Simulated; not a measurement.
How well does each level of theory give the cohesive energy of hcp Co?

Reference value: 4.47 eV/atom (measured, finite-temperature (and zero-point) corrections as in the cited sets; as tabulated in Jana et al. (2018), arXiv:1807.00350).

Q: Which of these levels comes closest to the reference?
(A) LDA
(B) r²SCAN
(C) PBE

A: B, r²SCAN

```json
[
 {"level (code)": "LDA", "value (eV/atom)": "6.67", "cell (Å³/atom)": "10.01", "error (eV/atom)": "+2.20"},
 {"level (code)": "PBE", "value (eV/atom)": "5.02", "cell (Å³/atom)": "10.86", "error (eV/atom)": "+0.55"},
 {"level (code)": "r²SCAN", "value (eV/atom)": "4.70", "cell (Å³/atom)": "10.64", "error (eV/atom)": "+0.23"}
]
```

The best agreement in this table is that of r²SCAN (+0.23 eV/atom). Farthest off: LDA (+2.20 eV/atom). No level tried lands within 0.1 eV/atom. Even the nearest is off by 0.23 eV/atom. LDA's large miss is its usual overbinding of 3d metals.

Spin-polarised runs: LDA (parallel moments), PBE (parallel moments), r²SCAN (parallel moments). Each level is taken at its own relaxed cell. The cutoff is 520 eV for LDA and PBE and 560 eV for r²SCAN. The program's density-functional and Hartree–Fock values are scalar-relativistic unless marked +SOC, with PAW data made under PBE.

Differences are worked out from the printed values.
